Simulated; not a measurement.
# BSi (doublet): trial inputs and their diagnosis

2 inputs are run for BSi (doublet) as typed; the log has to tell whether the result can be used and what must change.

The runs use an electronic-structure code, Gaussian basis; the settings change from run to run.

17 further runs of the same task are left out: 8 that didn't finish, 9 set aside as unsound or not needed.

### 1 The geometry

The geometry is a PBE0/def2-TZVPD stationary point (not a proven minimum) of the parent state, kept for this charge and spin.

2 atoms, charge 0, spin multiplicity 2.

Atoms are counted from 1 here; the program's logs count them from 0.

Bond lengths: Si1–B2 1.853 Å.

### 2 Input 1

The input, in.yaml:

```yaml
crystal:
  periodic: [false, false, false]
  atoms:
    - {symbol: Si, position_ang: [0.000000, 0.000000, 0.000000]}
    - {symbol: B, position_ang: [0.000000, 0.000000, 1.853300]}
basis:
  gaussian: {orbitals: cc-pVTZ}
magnetization: {spin_polarized: false, initial_magnetization: 1}
correlation: {method: sc_nevpt2, electrons: valence, active_space: {window: {electrons: 7, orbitals: 2}}}
```

Run with:

```sh
$ dft run in.yaml --threads 1 --pin off --events-out ev --progress --plain --max-ram 2393MiB
```

What it wrote:

```text
Functional definition: HF
  name "HF"
  cite "Fock, Z. Phys. 61, 126 (1930) doi:10.1007/BF01340294"
  parent pbe
  exchange = exact_x
  correlation = 0
387 factors; integrals over basis functions are off by at most 1.2e-3 eV
mean field evaluation 1: about -8527.4278 eV, gradient 5.8e0 eV
mean field evaluation 2: about -8527.4315 eV, gradient 5.8e0 eV
mean field evaluation 4: about -8527.7200 eV, gradient 1.8e0 eV
mean field evaluation 8: about -8527.7913 eV, gradient 1.2e-1 eV
mean field evaluation 16: about -8527.8279 eV, gradient 1.3e0 eV
mean field evaluation 32: about -8528.4588 eV, gradient 9.1e-1 eV
mean field evaluation 64: about -8527.0064 eV, gradient 1.1e1 eV
mean field evaluation 96: about -8527.0064 eV, gradient 1.1e1 eV
mean field evaluation 128: about -8527.7735 eV, gradient 2.1e-5 eV
mean field evaluation 160: about -8527.7917 eV, gradient 1.6e-2 eV
mean field -8528.46599363 eV, -313.4153444640 hartree, gradient 5.8e-6 eV, S^2 0.750000; 15 other end points of the search recorded, 0 dependent functions left out
reference -8528.46599363 eV, -313.4153444640 hartree; 10, 9 occupied and 54, 55 virtual orbitals, 387 factors
Error: 7 electrons in 2 orbitals form no window around the highest filled level of the reference
```

It took 6.5 s on 1 thread of Intel Xeon at 2.50GHz, shared host.

Diagnosis: The run stopped with an error. The active window can't be built from these electrons and orbitals. To mend it, choose counts that fit the spin, the electrons and the basis.

### 3 Input 2

The input, in.yaml:

```yaml
crystal:
  periodic: [false, false, false]
  atoms:
    - {symbol: Si, position_ang: [0.000000, 0.000000, 0.000000]}
    - {symbol: B, position_ang: [0.000000, 0.000000, 1.853300]}
basis:
  gaussian: {orbitals: def2-SVPD}
magnetization: {spin_polarized: false, initial_magnetization: 1}
correlation: {method: sc_nevpt2, electrons: valence, active_space: {window: {electrons: 3, orbitals: 3}, places: [1, 2]}}
```

Launched as before.

What it wrote:

```text
Error: invalid value for `correlation.active_space`: name one of window, places and ras
```

Wall time 0.03 s (1 thread of Intel Xeon at 2.50GHz, shared host).

**Diagnosis.** The run was refused. The active space is defined twice. Cure: keep one definition.

### 4 How the runs ended

| input | level | ended | cause | time |
| --- | --- | --- | --- | --- |
| 1 | NEVPT2(7,2)/cc-pVTZ | stopped by an error | the active window can't be built from these electrons and orbitals | 6.5 s |
| 2 | NEVPT2(3,3)/def2-SVPD | refused | the active space is defined twice | 0.03 s |

1 stopped by an error, 1 refused.
